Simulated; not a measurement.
**BSiH2+ (triplet): the correlation ladder, cc-pVDZ**

Aim: climb from Hartree-Fock through coupled cluster and multireference methods for BSiH2+ (triplet) at one geometry and basis, and see what each rung misses.

Method: cc-pVDZ, core rule «outside noble gas», up to 6 orbitals frozen; program: unnamed code, Gaussian basis.

Plan: UHF; CCSD(T) on ROHF; CCSD(T) on UHF; BCCD(T) on ROHF; CISD; CCSDT(Q) on ROHF; CCSDT(Q) on UHF; CCSDTQ on ROHF; CCSDTQ on UHF; CASSCF and MRCISD+Q, 8 electrons in 10 orbitals; CASSCF and NEVPT2, 8 electrons in 10 orbitals.

7 further runs of the same task are left out: 2 for a known fault of the program, 5 set aside as unsound or not needed.

## 1. The geometry

The geometry is a PBE0/def2-TZVP stationary point (not a proven minimum) of the parent state, kept for this charge and spin.

4 atoms, charge 1, spin multiplicity 3.

Atoms are counted from 1 here; the program's logs count them from 0.

Bond lengths: Si1–B2 1.925 Å, B2–H3 1.203 Å, B2–H4 1.203 Å. Angles: Si1–B2–H3 121.5°, Si1–B2–H4 121.5°, H3–B2–H4 117.1°.

As a file:

```xyz
4

Si    0.00000    0.00000    0.63452
B     0.00000    0.00000   -1.29068
H     0.00000   -1.02581   -1.91847
H     0.00000    1.02581   -1.91847
```

In the tables R marks a restricted open-shell determinant and U an unrestricted one; 'valence' is the active space of 8 electrons in 10 orbitals; energies count from the table's Hartree-Fock row.

## 2. UHF

The input, in.yaml:

```yaml
crystal:
  periodic: [false, false, false]
  atoms:
    - {symbol: Si, position_ang: [0.000000, 0.000000, 0.634524]}
    - {symbol: B, position_ang: [0.000000, 0.000000, -1.290679]}
    - {symbol: H, position_ang: [0.000000, -1.025810, -1.918468]}
    - {symbol: H, position_ang: [0.000000, 1.025810, -1.918468]}
basis:
  gaussian: {orbitals: cc-pVDZ}
total_charge: 1
magnetization: {spin_polarized: true, initial_magnetization: 2}
hamiltonian: {xc: hf}
output: {orbitals: {seedname: orbitals}}
```

Started as:

```bash
$ dft run in.yaml --threads 1 --pin off --events-out ev --progress --plain --max-ram 2816MiB --backend cpu
```

Output:

```text
Functional definition: HF
  name "HF"
  cite "Fock, Z. Phys. 61, 126 (1930) doi:10.1007/BF01340294"
  parent pbe
  exchange = exact_x
  correlation = 0
402 factors; integrals over basis functions are off by at most 8.2e-4 eV
mean field evaluation 1: about -8551.5286 eV, gradient 1.7e1 eV
mean field evaluation 2: about -8551.5993 eV, gradient 1.7e1 eV
mean field evaluation 4: about -8554.6048 eV, gradient 2.2e0 eV
mean field evaluation 8: about -8554.8397 eV, gradient 4.1e-1 eV
mean field evaluation 16: about -8554.8520 eV, gradient 1.1e-5 eV
mean field evaluation 32: about -8554.0345 eV, gradient 4.6e-1 eV
mean field evaluation 64: about -8554.8510 eV, gradient 1.5e-1 eV
mean field -8554.85203647 eV, -314.3850136534 hartree, gradient 1.1e-5 eV, S^2 2.012523; 3 other end points of the search recorded, 0 dependent functions left out
reference -8554.85203647 eV, -314.3850136534 hartree; 11, 9 occupied and 31, 33 virtual orbitals, 402 factors
Total energy: -8554.85203647 eV, -314.3850136534 hartree
```

Run time: 0.61 s. Hardware: 1 thread of AMD EPYC 7R13, shared host; peak memory 0.36 GiB.

From the report: ⟨S²⟩ of the determinant 2.013 (pure triplet: 2.00).

## 3. CCSD(T) on ROHF

Edit in.yaml of step 2 so:

```diff
@@ -10,4 +10,4 @@
 total_charge: 1
-magnetization: {spin_polarized: true, initial_magnetization: 2}
-hamiltonian: {xc: hf}
-output: {orbitals: {seedname: orbitals}}
+magnetization: {spin_polarized: false, initial_magnetization: 2}
+correlation: {method: ccsd_t, electrons: outside_noble_gas}
+output: {forces: true}
```

Same command.

Output:

```text
Functional definition: HF
  name "HF"
  cite "Fock, Z. Phys. 61, 126 (1930) doi:10.1007/BF01340294"
  parent pbe
  exchange = exact_x
  correlation = 0
402 factors; integrals over basis functions are off by at most 8.2e-4 eV
mean field evaluation 1: about -8551.6135 eV, gradient 1.9e1 eV
mean field evaluation 2: about -8551.6822 eV, gradient 1.9e1 eV
mean field evaluation 4: about -8554.5366 eV, gradient 2.3e0 eV
mean field evaluation 8: about -8554.7069 eV, gradient 6.6e-1 eV
mean field evaluation 16: about -8554.7474 eV, gradient 2.2e-5 eV
mean field evaluation 32: about -8553.9237 eV, gradient 4.1e-1 eV
mean field evaluation 64: about -8553.9267 eV, gradient 5.6e-5 eV
mean field evaluation 96: about -8550.8216 eV, gradient 9.6e0 eV
mean field evaluation 128: about -8553.6701 eV, gradient 3.9e0 eV
mean field evaluation 160: about -8549.6809 eV, gradient 2.8e0 eV
mean field evaluation 192: about -8551.3895 eV, gradient 3.3e-2 eV
mean field evaluation 224: about -8554.7474 eV, gradient 1.4e-4 eV
mean field -8554.74735310 eV, -314.3811666103 hartree, gradient 1.1e-6 eV, S^2 2.000000; 8 other end points of the search recorded, 0 dependent functions left out
mean field evaluation 256: about -8551.5993 eV, gradient 1.7e1 eV
mean field evaluation 288: about -8554.8384 eV, gradient 2.8e-1 eV
determinant -8554.74735310 eV, -314.3811666103 hartree, with singles and doubles -8559.06764549 eV, -314.5399344273 hartree
determinant -8553.92665667 eV, -314.3510065727 hartree, with singles and doubles -8557.97621465 eV, -314.4998250839 hartree
determinant -8551.38949489 eV, -314.2577675971 hartree, with singles and doubles -8556.11167992 eV, -314.4313046964 hartree
6 core orbitals not correlated: weight in the atoms' cores, before any rotation towards them, 1.000 or more for the frozen orbitals, at most 0.000 for the correlated occupied ones
reference -8554.74735310 eV, -314.3811666103 hartree; 5, 3 occupied and 31, 33 virtual orbitals, 402 factors
second order -3.31804138 eV of doubles, -0.06054713 eV of singles
cycle   1  -4.32031726 eV  change   -2.5e-5 eV  update   1.2e-3
cycle   2  -4.32031809 eV  change   -8.3e-7 eV  update   7.5e-4
cycle   3  -4.32031573 eV  change    2.4e-6 eV  update   3.7e-4
cycle   4  -4.32040041 eV  change   -8.5e-5 eV  update   1.4e-4
cycle   5  -4.32060896 eV  change   -2.1e-4 eV  update   6.0e-5
cycle   6  -4.32072889 eV  change   -1.2e-4 eV  update   2.8e-5
cycle   7  -4.32072649 eV  change    2.4e-6 eV  update   8.7e-6
cycle   8  -4.32072496 eV  change    1.5e-6 eV  update   2.6e-6
cycle   9  -4.32072604 eV  change   -1.1e-6 eV  update   8.3e-7
cycle  10  -4.32072667 eV  change   -6.2e-7 eV  update   2.6e-7
perturbative correction -0.14409640 eV, -0.0052954452 hartree
the calculation of the forces begins
Total energy: -8559.21217617 eV, -314.5452458318 hartree
Atom 0 at     0.000000     0.000000     0.634524 Å, force     0.000000     0.000000     1.093325 eV/Å
Atom 1 at     0.000000     0.000000    -1.290679 Å, force    -0.000000    -0.000000    -2.218013 eV/Å
Atom 2 at     0.000000    -1.025810    -1.918468 Å, force    -0.000000    -0.508117     0.562344 eV/Å
Atom 3 at     0.000000     1.025810    -1.918468 Å, force     0.000000     0.508117     0.562344 eV/Å
Dipole moment:     0.000000     0.000000     0.248029 e Å
```

Run time: 2.9 s. Hardware: 1 thread of AMD EPYC 7R13, shared host; peak memory 0.36 GiB.

From the report: correlation -4.4648 eV; T1 0.043; largest double amplitude 0.09.

## 4. CCSD(T) on UHF

Edit in.yaml of step 3 so:

```diff
@@ -10,3 +10,3 @@
 total_charge: 1
-magnetization: {spin_polarized: false, initial_magnetization: 2}
+magnetization: {spin_polarized: true, initial_magnetization: 2}
 correlation: {method: ccsd_t, electrons: outside_noble_gas}
```

The command is unchanged.

Output:

```text
Functional definition: HF
  name "HF"
  cite "Fock, Z. Phys. 61, 126 (1930) doi:10.1007/BF01340294"
  parent pbe
  exchange = exact_x
  correlation = 0
402 factors; integrals over basis functions are off by at most 8.2e-4 eV
mean field evaluation 1: about -8551.5286 eV, gradient 1.7e1 eV
mean field evaluation 2: about -8551.5993 eV, gradient 1.7e1 eV
mean field evaluation 4: about -8554.6048 eV, gradient 2.2e0 eV
mean field evaluation 8: about -8554.8397 eV, gradient 4.1e-1 eV
mean field evaluation 16: about -8554.8520 eV, gradient 2.7e-6 eV
mean field evaluation 32: about -8554.0189 eV, gradient 4.5e-6 eV
mean field evaluation 64: about -8554.0189 eV, gradient 4.5e-5 eV
mean field evaluation 96: about -8549.1640 eV, gradient 3.6e0 eV
mean field evaluation 128: about -8549.1916 eV, gradient 1.4e1 eV
mean field evaluation 160: about -8551.4484 eV, gradient 1.7e-2 eV
mean field evaluation 192: about -8551.9451 eV, gradient 4.5e-1 eV
mean field evaluation 224: about -8550.1074 eV, gradient 4.9e-2 eV
mean field evaluation 256: about -8554.8520 eV, gradient 4.9e-4 eV
mean field evaluation 288: about -8548.6000 eV, gradient 8.6e0 eV
mean field -8554.85203647 eV, -314.3850136534 hartree, gradient 2.7e-6 eV, S^2 2.012523; 8 other end points of the search recorded, 0 dependent functions left out
determinant -8554.85203647 eV, -314.3850136534 hartree, with singles and doubles -8559.07369586 eV, -314.5401567742 hartree
determinant -8554.01890092 eV, -314.3543964867 hartree, with singles and doubles -8557.98113855 eV, -314.5000060339 hartree
determinant -8551.97859098 eV, -314.2794164791 hartree, with singles and doubles -8556.07564858 eV, -314.4299805689 hartree
determinant -8551.44845902 eV, -314.2599344890 hartree, with singles and doubles -8555.91392777 eV, -314.4240374387 hartree
6 core orbitals not correlated: weight in the atoms' cores, before any rotation towards them, 1.000 or more for the frozen orbitals, at most 0.000 for the correlated occupied ones
reference -8554.85203647 eV, -314.3850136534 hartree; 5, 3 occupied and 31, 33 virtual orbitals, 402 factors
second order -3.28211232 eV of doubles, -0.00000000 eV of singles
cycle   1  -4.22183343 eV  change   -1.7e-4 eV  update   1.1e-3
cycle   2  -4.22190861 eV  change   -7.5e-5 eV  update   6.8e-4
cycle   3  -4.22191760 eV  change   -9.0e-6 eV  update   3.5e-4
cycle   4  -4.22196866 eV  change   -5.1e-5 eV  update   1.5e-4
cycle   5  -4.22217431 eV  change   -2.1e-4 eV  update   5.7e-5
cycle   6  -4.22227845 eV  change   -1.0e-4 eV  update   2.3e-5
cycle   7  -4.22227970 eV  change   -1.2e-6 eV  update   7.9e-6
cycle   8  -4.22227797 eV  change    1.7e-6 eV  update   2.7e-6
cycle   9  -4.22227869 eV  change   -7.2e-7 eV  update   8.3e-7
cycle  10  -4.22227928 eV  change   -5.8e-7 eV  update   2.7e-7
perturbative correction -0.13887916 eV, -0.0051037149 hartree
the calculation of the forces begins
Total energy: -8559.21319491 eV, -314.5452832697 hartree
Atom 0 at     0.000000     0.000000     0.634524 Å, force    -0.000000     0.000000     1.092186 eV/Å
Atom 1 at     0.000000     0.000000    -1.290679 Å, force     0.000000     0.000000    -2.217297 eV/Å
Atom 2 at     0.000000    -1.025810    -1.918468 Å, force     0.000000    -0.507408     0.562555 eV/Å
Atom 3 at     0.000000     1.025810    -1.918468 Å, force     0.000000     0.507408     0.562555 eV/Å
Dipole moment:    -0.000000    -0.000000     0.248488 e Å
```

It took 3.1 s on 1 thread of AMD EPYC 7R13, shared host; peak memory 0.36 GiB.

From the report: ⟨S²⟩ of the determinant 2.013 (pure triplet: 2.00); correlation -4.3612 eV; T1 0.035; largest double amplitude 0.09.

## 5. BCCD(T) on ROHF

Edit in.yaml of step 4 so:

```diff
@@ -10,4 +10,3 @@
 total_charge: 1
-magnetization: {spin_polarized: true, initial_magnetization: 2}
-correlation: {method: ccsd_t, electrons: outside_noble_gas}
-output: {forces: true}
+magnetization: {spin_polarized: false, initial_magnetization: 2}
+correlation: {method: bccd_t, electrons: outside_noble_gas}
```

Same command.

Output:

```text
Functional definition: HF
  name "HF"
  cite "Fock, Z. Phys. 61, 126 (1930) doi:10.1007/BF01340294"
  parent pbe
  exchange = exact_x
  correlation = 0
402 factors; integrals over basis functions are off by at most 8.2e-4 eV
mean field evaluation 1: about -8551.6135 eV, gradient 1.9e1 eV
mean field evaluation 2: about -8551.6822 eV, gradient 1.9e1 eV
mean field evaluation 4: about -8554.5366 eV, gradient 2.3e0 eV
mean field evaluation 8: about -8554.7069 eV, gradient 6.6e-1 eV
mean field evaluation 16: about -8554.7474 eV, gradient 2.2e-5 eV
mean field evaluation 32: about -8553.9237 eV, gradient 4.1e-1 eV
mean field evaluation 64: about -8553.9267 eV, gradient 5.6e-5 eV
mean field evaluation 96: about -8550.8216 eV, gradient 9.6e0 eV
mean field evaluation 128: about -8553.6701 eV, gradient 3.9e0 eV
mean field evaluation 160: about -8549.6809 eV, gradient 2.8e0 eV
mean field evaluation 192: about -8551.3895 eV, gradient 3.3e-2 eV
mean field evaluation 224: about -8554.7474 eV, gradient 1.4e-4 eV
mean field -8554.74735310 eV, -314.3811666103 hartree, gradient 1.1e-6 eV, S^2 2.000000; 8 other end points of the search recorded, 0 dependent functions left out
mean field evaluation 256: about -8551.5993 eV, gradient 1.7e1 eV
mean field evaluation 288: about -8554.8384 eV, gradient 2.8e-1 eV
determinant -8554.74735310 eV, -314.3811666103 hartree, with singles and doubles -8559.06764549 eV, -314.5399344273 hartree
determinant -8553.92665667 eV, -314.3510065727 hartree, with singles and doubles -8557.97621465 eV, -314.4998250839 hartree
determinant -8551.38949489 eV, -314.2577675971 hartree, with singles and doubles -8556.11167992 eV, -314.4313046964 hartree
6 core orbitals not correlated: weight in the atoms' cores, before any rotation towards them, 1.000 or more for the frozen orbitals, at most 0.000 for the correlated occupied ones
reference -8554.74735310 eV, -314.3811666103 hartree; 5, 3 occupied and 31, 33 virtual orbitals, 402 factors
second order -3.31804138 eV of doubles, -0.06054713 eV of singles
cycle   1  -4.32734771 eV  change   -7.1e-3 eV  update   1.1e-2
cycle   2  -4.32078641 eV  change    6.6e-3 eV  update   5.6e-3
cycle   3  -4.31765563 eV  change    3.1e-3 eV  update   3.5e-3
cycle   4  -4.31970908 eV  change   -2.1e-3 eV  update   1.7e-3
cycle   5  -4.32052705 eV  change   -8.2e-4 eV  update   5.7e-4
cycle   6  -4.32069285 eV  change   -1.7e-4 eV  update   2.1e-4
cycle   7  -4.32072250 eV  change   -3.0e-5 eV  update   9.0e-5
cycle   8  -4.32070737 eV  change    1.5e-5 eV  update   3.5e-5
cycle   9  -4.32069779 eV  change    9.6e-6 eV  update   1.3e-5
cycle  10  -4.32069501 eV  change    2.8e-6 eV  update   4.1e-6
perturbative correction -0.14810138 eV, -0.0054426254 hartree
Total energy: -8559.21614949 eV, -314.5453918486 hartree
```

Run time: 2.3 s. Hardware: 1 thread of AMD EPYC 7R13, shared host; peak memory 0.36 GiB.

From the report: correlation -4.4688 eV; largest double amplitude 0.09.

## 6. CISD

Edit in.yaml of step 5 so:

```diff
@@ -11,2 +11,2 @@
 magnetization: {spin_polarized: false, initial_magnetization: 2}
-correlation: {method: bccd_t, electrons: outside_noble_gas}
+correlation: {active_space: {ras: {orbitals: [3, 2, 31], electrons: 8, max_holes: 2, max_particles: 2}, fixed_orbitals: true}}
```

Launched as before.

Output:

```text
Functional definition: HF
  name "HF"
  cite "Fock, Z. Phys. 61, 126 (1930) doi:10.1007/BF01340294"
  parent pbe
  exchange = exact_x
  correlation = 0
402 factors; integrals over basis functions are off by at most 8.2e-4 eV
mean field evaluation 1: about -8551.6135 eV, gradient 1.9e1 eV
mean field evaluation 2: about -8551.6822 eV, gradient 1.9e1 eV
mean field evaluation 4: about -8554.5366 eV, gradient 2.3e0 eV
mean field evaluation 8: about -8554.7069 eV, gradient 6.6e-1 eV
mean field evaluation 16: about -8554.7474 eV, gradient 2.2e-5 eV
mean field evaluation 32: about -8553.9950 eV, gradient 5.3e-1 eV
mean field evaluation 64: about -8550.4542 eV, gradient 7.5e0 eV
mean field -8554.74735310 eV, -314.3811666103 hartree, gradient 1.1e-6 eV, S^2 2.000000; 7 other end points of the search recorded, 0 dependent functions left out
reference -8554.74735310 eV, -314.3811666103 hartree; 11, 9 occupied and 31, 33 virtual orbitals, 402 factors
state -8558.83206739 eV, -314.5312770917 hartree
Total energy: -8558.83206739 eV, -314.5312770917 hartree
```

Run time: 1.2 s. Hardware: 1 thread of AMD EPYC 7R13, shared host; peak memory 0.36 GiB.

From the report: 20,772 determinants.

## 7. CCSDT(Q) on ROHF

Edit in.yaml of step 6 so:

```diff
@@ -11,2 +11,2 @@
 magnetization: {spin_polarized: false, initial_magnetization: 2}
-correlation: {active_space: {ras: {orbitals: [3, 2, 31], electrons: 8, max_holes: 2, max_particles: 2}, fixed_orbitals: true}}
+correlation: {method: ccsdt_q, electrons: outside_noble_gas}
```

The command is unchanged.

Output:

```text
Functional definition: HF
  name "HF"
  cite "Fock, Z. Phys. 61, 126 (1930) doi:10.1007/BF01340294"
  parent pbe
  exchange = exact_x
  correlation = 0
780 factors; integrals over basis functions are off by at most 1.5e-7 eV
mean field evaluation 1: about -8551.6238 eV, gradient 1.9e1 eV
mean field evaluation 2: about -8551.6814 eV, gradient 1.9e1 eV
mean field evaluation 4: about -8554.5361 eV, gradient 2.3e0 eV
mean field evaluation 8: about -8554.7071 eV, gradient 6.6e-1 eV
mean field evaluation 16: about -8554.7474 eV, gradient 2.0e-5 eV
mean field evaluation 32: about -8553.9238 eV, gradient 4.0e-1 eV
mean field evaluation 64: about -8552.7313 eV, gradient 1.1e1 eV
mean field evaluation 96: about -8551.1782 eV, gradient 1.6e0 eV
mean field evaluation 128: about -8553.8827 eV, gradient 7.8e-1 eV
mean field evaluation 160: about -8549.7289 eV, gradient 1.1e0 eV
mean field evaluation 192: about -8551.3895 eV, gradient 1.2e-3 eV
mean field evaluation 224: about -8551.0421 eV, gradient 6.1e0 eV
mean field -8554.74736873 eV, -314.3811671849 hartree, gradient 1.0e-6 eV, S^2 2.000000; 8 other end points of the search recorded, 0 dependent functions left out
mean field evaluation 256: about -8554.6044 eV, gradient 2.2e0 eV
mean field evaluation 288: about -8552.7114 eV, gradient 1.0e1 eV
determinant -8554.74736873 eV, -314.3811671849 hartree, with singles and doubles -8559.06765448 eV, -314.5399347577 hartree
determinant -8553.92666948 eV, -314.3510070438 hartree, with singles and doubles -8557.97622090 eV, -314.4998253134 hartree
determinant -8551.38951469 eV, -314.2577683250 hartree, with singles and doubles -8556.11168929 eV, -314.4313050405 hartree
6 core orbitals not correlated: weight in the atoms' cores, before any rotation towards them, 1.000 or more for the frozen orbitals, at most 0.000 for the correlated occupied ones
reference -8554.74736873 eV, -314.3811671849 hartree; 5, 3 occupied and 31, 33 virtual orbitals, 780 factors
second order -3.31805615 eV of doubles, -0.06054747 eV of singles
cycle   1  -3.99199052 eV  change   -6.1e-1 eV  update   8.0e-2
cycle   2  -4.36852658 eV  change   -3.8e-1 eV  update   4.3e-2
cycle   3  -4.46948668 eV  change   -1.0e-1 eV  update   2.8e-2
cycle   4  -4.49733638 eV  change   -2.8e-2 eV  update   1.7e-2
cycle   5  -4.50670294 eV  change   -9.4e-3 eV  update   7.7e-3
cycle   6  -4.50622216 eV  change    4.8e-4 eV  update   3.2e-3
cycle   7  -4.50543965 eV  change    7.8e-4 eV  update   1.2e-3
cycle   8  -4.50654967 eV  change   -1.1e-3 eV  update   6.2e-4
cycle   9  -4.50693034 eV  change   -3.8e-4 eV  update   2.7e-4
cycle  10  -4.50667301 eV  change    2.6e-4 eV  update   1.1e-4
cycle  11  -4.50673940 eV  change   -6.6e-5 eV  update   5.0e-5
cycle  12  -4.50677175 eV  change   -3.2e-5 eV  update   2.7e-5
cycle  13  -4.50679734 eV  change   -2.6e-5 eV  update   1.4e-5
cycle  14  -4.50680443 eV  change   -7.1e-6 eV  update   6.3e-6
cycle  15  -4.50679923 eV  change    5.2e-6 eV  update   3.0e-6
cycle  16  -4.50679729 eV  change    1.9e-6 eV  update   1.5e-6
cycle  17  -4.50679662 eV  change    6.7e-7 eV  update   9.0e-7
perturbative correction -0.00747024 eV, -0.0002745263 hartree
Total energy: -8559.26163559 eV, -314.5470634322 hartree
```

Wall time 9.5 s (1 thread of AMD EPYC 7R13, shared host); peak memory 0.36 GiB.

From the report: correlation -4.5143 eV; T1 0.048; largest double amplitude 0.11.

(Continued in part 2 of 2.)
